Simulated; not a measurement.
# C3H5ClOS: one molecule under many settings, part 2 of 2

Gaussian basis; the settings change from run to run. The steps go on from the part before.

## Step 6: r2SCAN/cc-pVTZ-DK

This run has a grid of angular degree 23, high accuracy.

in.yaml

```yaml
crystal:
  periodic: [false, false, false]
  atoms:
    - {symbol: C, position_ang: [-0.657336, -1.121101, 1.692867]}
    - {symbol: S, position_ang: [0.557588, 0.033781, 1.057880]}
    - {symbol: C, position_ang: [0.039648, 0.091732, -0.621900]}
    - {symbol: O, position_ang: [-0.867763, -0.554862, -1.069648]}
    - {symbol: C, position_ang: [0.860424, 1.049961, -1.460603]}
    - {symbol: Cl, position_ang: [0.016089, 2.608672, -1.570739]}
    - {symbol: H, position_ang: [-0.591137, -2.066376, 1.156860]}
    - {symbol: H, position_ang: [-1.658695, -0.708132, 1.582042]}
    - {symbol: H, position_ang: [-0.428950, -1.270925, 2.747445]}
    - {symbol: H, position_ang: [1.842084, 1.233973, -1.026345]}
    - {symbol: H, position_ang: [0.953348, 0.646277, -2.467258]}
basis:
  gaussian: {orbitals: cc-pVTZ-DK, final_grid: {core_spheres: 8, valence_spheres: 7, degree: 23}}
hamiltonian: {xc: {name: r2SCAN}}
accuracy: high
output: {forces: true}
```

Started as:

```bash
$ dft run in.yaml --threads 4 --pin off --events-out ev --progress --plain --max-ram 10444MiB
```

Standard output, cut to the lines that bear on the results:

```text
Functional definition: r2SCAN
  name "r2SCAN"
  cite "Furness, Kaplan, Ning, Perdew & Sun, J. Phys. Chem. Lett. 11, 8208 (2020) doi:10.1021/acs.jpclett.0c02405"
  cite "Furness, Kaplan, Ning, Perdew & Sun, J. Phys. Chem. Lett. 11, 9248 (2020) doi:10.1021/acs.jpclett.0c03077"
  parent r2scan
[...]
4637 factors; integrals over basis functions are off by at most 1.2e-8 eV
[...]
mean field -28667.04845134 eV, -1053.4945993634 hartree, gradient 5.5e-8 eV, S^2 0.000000; 0 other end points of the search recorded, 0 dependent functions left out
[...]
reference -28667.04845199 eV, -1053.4945993872 hartree; 32, 32 occupied and 226, 226 virtual orbitals, 4637 factors
Total energy: -28667.04845199 eV, -1053.4945993872 hartree
Relativity: scalar
Atom 0 at    -0.657336    -1.121101     1.692867 Å, force    -0.216117    -0.211700     0.143973 eV/Å
Atom 1 at     0.557588     0.033781     1.057880 Å, force     0.324857     0.192378     0.245997 eV/Å
Atom 2 at     0.039648     0.091732    -0.621900 Å, force     0.233911     0.207164    -0.084506 eV/Å
Atom 3 at    -0.867763    -0.554862    -1.069648 Å, force    -0.443773    -0.302282    -0.202468 eV/Å
Atom 4 at     0.860424     1.049961    -1.460603 Å, force     0.296774    -0.271078    -0.026157 eV/Å
Atom 5 at     0.016089     2.608672    -1.570739 Å, force    -0.187761     0.335959    -0.034344 eV/Å
Atom 6 at    -0.591137    -2.066376     1.156860 Å, force    -0.001023     0.034102     0.001583 eV/Å
Atom 7 at    -1.658695    -0.708132     1.582042 Å, force     0.029367    -0.009446    -0.007909 eV/Å
Atom 8 at    -0.428950    -1.270925     2.747445 Å, force    -0.011282     0.001637    -0.042716 eV/Å
Atom 9 at     1.842084     1.233973    -1.026345 Å, force    -0.015805     0.007755    -0.007893 eV/Å
Atom 10 at     0.953348     0.646277    -2.467258 Å, force    -0.009149     0.015510     0.014439 eV/Å
Dipole moment:     0.277291    -0.238959     0.286477 e Å
```

It took 15 s on 4 threads of Arm Neoverse V2, shared host; peak memory 1.8 GiB.

Largest force 0.574 eV/Å, dipole 2.23 D.

## Step 7: B97/def2-SVP

in.yaml: that of step 6 with these lines changed.

```diff
@@ -15,5 +15,3 @@
 basis:
-  gaussian: {orbitals: cc-pVTZ-DK, final_grid: {core_spheres: 8, valence_spheres: 7, degree: 23}}
-hamiltonian: {xc: {name: r2SCAN}}
-accuracy: high
-output: {forces: true}
+  gaussian: {orbitals: def2-SVP}
+hamiltonian: {xc: {name: B97}}
```

Same command.

Standard output, cut to the lines that bear on the results:

```text
Functional definition: B97
  name "B97"
  cite "Becke, J. Chem. Phys. 107, 8554 (1997) doi:10.1063/1.475007"
[...]
      + integral(e_c_pw_opposite_spin*poly(b97_u_opposite, cos0, cos1, cos2))
1143 factors; integrals over basis functions are off by at most 1.4e-3 eV
[...]
mean field -28581.50245315 eV, -1050.3508419150 hartree, gradient 1.5e-5 eV, S^2 0.000000; 0 other end points of the search recorded, 0 dependent functions left out
reference -28581.50247291 eV, -1050.3508426411 hartree; 32, 32 occupied and 85, 85 virtual orbitals, 1143 factors
Total energy: -28581.50247291 eV, -1050.3508426411 hartree
```

Wall time 2.8 s (4 threads of Arm Neoverse V2, shared host).

## Step 8: SPW92/STO-3G

Options: high accuracy, the search for lower states set to full.

in.yaml: that of step 7 with these lines changed.

```diff
@@ -15,3 +15,6 @@
 basis:
-  gaussian: {orbitals: def2-SVP}
-hamiltonian: {xc: {name: B97}}
+  gaussian: {orbitals: STO-3G}
+hamiltonian: {xc: {name: SPW92}}
+accuracy: high
+scf: {lower_state_search: full}
+output: {forces: true}
```

Same command.

Standard output, cut to the lines that bear on the results:

```text
Functional definition: SPW92
  name "SPW92"
  cite "Dirac, Proc. Camb. Phil. Soc. 26, 376 (1930) doi:10.1017/S0305004100016108"
  cite "Slater, Phys. Rev. 81, 385 (1951) doi:10.1103/PhysRev.81.385"
  cite "Perdew & Wang, Phys. Rev. B 45, 13244 (1992) doi:10.1103/PhysRevB.45.13244"
[...]
912 factors; integrals over basis functions are off by at most 2.8e-8 eV
[...]
mean field -28149.62172921 eV, -1034.4795180495 hartree, gradient 1.3e-8 eV, S^2 0.000000; 0 other end points of the search recorded, 0 dependent functions left out
[...]
reference -28149.62173171 eV, -1034.4795181414 hartree; 32, 32 occupied and 11, 11 virtual orbitals, 912 factors
Total energy: -28149.62173171 eV, -1034.4795181414 hartree
Atom 0 at    -0.657336    -1.121101     1.692867 Å, force     0.200066     0.223932    -0.221766 eV/Å
Atom 1 at     0.557588     0.033781     1.057880 Å, force     1.196320     0.738807     0.967674 eV/Å
Atom 2 at     0.039648     0.091732    -0.621900 Å, force     2.514368     1.479800     1.756014 eV/Å
Atom 3 at    -0.867763    -0.554862    -1.069648 Å, force    -4.120583    -2.907806    -2.060437 eV/Å
Atom 4 at     0.860424     1.049961    -1.460603 Å, force     0.809871    -0.291111    -0.019643 eV/Å
Atom 5 at     0.016089     2.608672    -1.570739 Å, force    -0.756779     1.544009    -0.157897 eV/Å
Atom 6 at    -0.591137    -2.066376     1.156860 Å, force    -0.115739    -0.529992    -0.192481 eV/Å
Atom 7 at    -1.658695    -0.708132     1.582042 Å, force    -0.565957     0.043980     0.001649 eV/Å
Atom 8 at    -0.428950    -1.270925     2.747445 Å, force    -0.038061    -0.164878     0.426627 eV/Å
Atom 9 at     1.842084     1.233973    -1.026345 Å, force     0.705802     0.086691     0.224432 eV/Å
Atom 10 at     0.953348     0.646277    -2.467258 Å, force     0.170692    -0.223433    -0.724173 eV/Å
Dipole moment:     0.276876    -0.355582     0.277189 e Å
```

Wall time 1.1 s (4 threads of Arm Neoverse V2, shared host).

Largest force 5.448 eV/Å, dipole 2.54 D.

## Step 9: revPBE0/def2-TZVP

This run has atoms shaken by 0.08 Å, density fitting with def2-universal-jkfit, D4 dispersion.

in.yaml

```yaml
crystal:
  periodic: [false, false, false]
  atoms:
    - {symbol: C, position_ang: [-0.530275, -1.063235, 1.702306]}
    - {symbol: S, position_ang: [0.673158, 0.188088, 1.123031]}
    - {symbol: C, position_ang: [0.095601, 0.129628, -0.770483]}
    - {symbol: O, position_ang: [-0.972206, -0.500720, -1.028412]}
    - {symbol: C, position_ang: [0.810166, 1.025524, -1.433588]}
    - {symbol: Cl, position_ang: [-0.029223, 2.609180, -1.402849]}
    - {symbol: H, position_ang: [-0.592272, -2.048222, 1.136639]}
    - {symbol: H, position_ang: [-1.725174, -0.675121, 1.581980]}
    - {symbol: H, position_ang: [-0.515563, -1.141894, 2.715560]}
    - {symbol: H, position_ang: [1.977542, 1.222651, -1.101286]}
    - {symbol: H, position_ang: [0.918271, 0.790188, -2.533540]}
basis:
  gaussian: {orbitals: def2-TZVP, fitting: {mean_field: def2-universal-jkfit}}
hamiltonian: {xc: {name: revPBE0}, dispersion: d4}
output: {forces: true}
```

Launched as before.

Standard output, cut to the lines that bear on the results:

```text
Functional definition: revPBE0
  name "revPBE0"
  cite "Zhang & Yang, Phys. Rev. Lett. 80, 890 (1998) doi:10.1103/PhysRevLett.80.890"
  cite "Adamo & Barone, J. Chem. Phys. 110, 6158 (1999) doi:10.1063/1.478522"
  cite "Perdew, Burke & Ernzerhof, Phys. Rev. Lett. 77, 3865 (1996) doi:10.1103/PhysRevLett.77.3865"
[...]
648 factors; integrals over basis functions are off by at most 8.8e-1 eV
[...]
mean field -28592.04746402 eV, -1050.7383639168 hartree, gradient 7.4e-5 eV, S^2 0.000000; 0 other end points of the search recorded, 0 dependent functions left out
[...]
reference -28592.04750203 eV, -1050.7383653136 hartree; 32, 32 occupied and 196, 196 virtual orbitals, 648 factors
Total energy: -28592.71469566 eV, -1050.7628842273 hartree
Atom 0 at    -0.530275    -1.063235     1.702306 Å, force    -4.076640     0.891879    -3.695942 eV/Å
Atom 1 at     0.673158     0.188088     1.123031 Å, force    -1.409746    -1.562213    -1.894942 eV/Å
Atom 2 at     0.095601     0.129628    -0.770483 Å, force    -7.560828    -6.442282     6.497071 eV/Å
Atom 3 at    -0.972206    -0.500720    -1.028412 Å, force     4.752843     2.380994     0.222239 eV/Å
Atom 4 at     0.810166     1.025524    -1.433588 Å, force     6.921754     5.235134    -5.555279 eV/Å
Atom 5 at    -0.029223     2.609180    -1.402849 Å, force     0.034791     0.026931     0.099500 eV/Å
Atom 6 at    -0.592272    -2.048222     1.136639 Å, force     0.786206     1.271461     0.763010 eV/Å
Atom 7 at    -1.725174    -0.675121     1.581980 Å, force     3.240180    -0.558436    -0.114214 eV/Å
Atom 8 at    -0.515563    -1.141894     2.715560 Å, force     0.819276    -0.609145     3.030796 eV/Å
Atom 9 at     1.977542     1.222651    -1.101286 Å, force    -3.191056    -0.673952    -0.338875 eV/Å
Atom 10 at     0.918271     0.790188    -2.533540 Å, force    -0.316780     0.039629     0.986636 eV/Å
Dipole moment:     0.340228    -0.072888    -0.014474 e Å
```

It took 2.4 s on 4 threads of Arm Neoverse V2, shared host.

Largest force 11.869 eV/Å, dipole 1.67 D.

## Step 10: CAM-B3LYP/cc-pVTZ-DK

This run has charge -1, multiplicity 2, a grid of angular degree 47, relativity set to scalar.

in.yaml

```yaml
crystal:
  periodic: [false, false, false]
  atoms:
    - {symbol: C, position_ang: [-0.657336, -1.121101, 1.692867]}
    - {symbol: S, position_ang: [0.557588, 0.033781, 1.057880]}
    - {symbol: C, position_ang: [0.039648, 0.091732, -0.621900]}
    - {symbol: O, position_ang: [-0.867763, -0.554862, -1.069648]}
    - {symbol: C, position_ang: [0.860424, 1.049961, -1.460603]}
    - {symbol: Cl, position_ang: [0.016089, 2.608672, -1.570739]}
    - {symbol: H, position_ang: [-0.591137, -2.066376, 1.156860]}
    - {symbol: H, position_ang: [-1.658695, -0.708132, 1.582042]}
    - {symbol: H, position_ang: [-0.428950, -1.270925, 2.747445]}
    - {symbol: H, position_ang: [1.842084, 1.233973, -1.026345]}
    - {symbol: H, position_ang: [0.953348, 0.646277, -2.467258]}
basis:
  gaussian: {orbitals: cc-pVTZ-DK, final_grid: {core_spheres: 20, valence_spheres: 16, degree: 47}}
total_charge: -1
magnetization: {spin_polarized: true, initial_magnetization: 1}
hamiltonian: {xc: {name: CAM-B3LYP}, pseudopotentials: {relativity: scalar}}
```

The command is unchanged.

Standard output, cut to the lines that bear on the results:

```text
Functional definition: CAM-B3LYP
  name "CAM-B3LYP"
  cite "Yanai, Tew & Handy, Chem. Phys. Lett. 393, 51 (2004) doi:10.1016/j.cplett.2004.06.011"
  cite "Iikura, Tsuneda, Yanai & Hirao, J. Chem. Phys. 115, 3540 (2001) doi:10.1063/1.1383587"
  cite "Becke, Phys. Rev. A 38, 3098 (1988) doi:10.1103/PhysRevA.38.3098"
  cite "Lee, Yang & Parr, Phys. Rev. B 37, 785 (1988) doi:10.1103/PhysRevB.37.785"
  cite "Vosko, Wilk & Nusair, Can. J. Phys. 58, 1200 (1980) doi:10.1139/p80-159"
[...]
  # Exact exchange under (alpha + beta erf(omega r))/r, Becke's under what is left of 1/r.
[...]
1538 factors; their error is unknown
338 factors; integrals over basis functions are off by at most 1.1e-5 eV
[...]
mean field -28669.14664785 eV, -1053.5717066629 hartree, gradient 5.5e-5 eV, S^2 0.754574; 2 other end points of the search recorded, 0 dependent functions left out
reference -28669.14678511 eV, -1053.5717117073 hartree; 33, 32 occupied and 225, 226 virtual orbitals, 1538 factors
Total energy: -28669.14678511 eV, -1053.5717117073 hartree
Relativity: scalar
```

Run time: 14 s. Hardware: 4 threads of Arm Neoverse V2, shared host; peak memory 1.2 GiB.

⟨S²⟩ 0.755.

## Step 11: The runs in one table

| level | charge | multiplicity | geometry | functions | energy (eV) | time |
| --- | --- | --- | --- | --- | --- | --- |
| wB97X/def2-SVPD | 0 | 1 | shaken, point charge | 177 | -28580.000 | 7.5 s |
| wB97/6-31++G** | 0 | 1 | relaxed | 152 | -28595.964 | 5.5 s |
| wB97/cc-pVTZ-DK | 0 | 1 | scaled | 258 | -28658.692 | 8.5 s |
| PBE0-DH/6-31G | 0 | 1 | relaxed | 72 | -28576.029 | 3.6 s |
| r2SCAN/cc-pVTZ-DK | 0 | 1 | relaxed | 258 | -28667.048 | 15 s |
| B97/def2-SVP | 0 | 1 | relaxed | 117 | -28581.502 | 2.8 s |
| SPW92/STO-3G | 0 | 1 | relaxed | 43 | -28149.622 | 1.1 s |
| revPBE0/def2-TZVP | 0 | 1 | shaken | 228 | -28592.715 | 2.4 s |
| CAM-B3LYP/cc-pVTZ-DK | -1 | 2 | relaxed | 258 | -28669.147 | 14 s |

## Step 12: Outcome

The summary covers parts 1 to 2.

| quantity | value |
| --- | --- |
| runs | 9 |
| quickest | SPW92/STO-3G, 1.1 s |
| slowest | r2SCAN/cc-pVTZ-DK, 15 s |
| spread of total energies, same state and geometry | 517.4 eV |
| dipole, same state and geometry | 2.23 to 2.54 D |

**Reading.** Run time spans a factor of 13, from SPW92/STO-3G to r2SCAN/cc-pVTZ-DK. The jobs differ in tasks and options as well as level. The totals spread over 517 eV; they can't be compared across methods or bases. Some of these runs are scalar-relativistic and others not, which shifts the totals of all-electron atoms past neon by eV; core potentials, where a basis has them, take the core out of the total altogether. At the PBE0-D4/def2-TZVP geometry and in the same state, runs without warnings or point charges leave forces up to 5.45 eV/Å (SPW92/STO-3G), against 12.0 eV/Å where the atoms were moved. At that geometry and state the dipole changes by 14 % between the lowest and highest value.
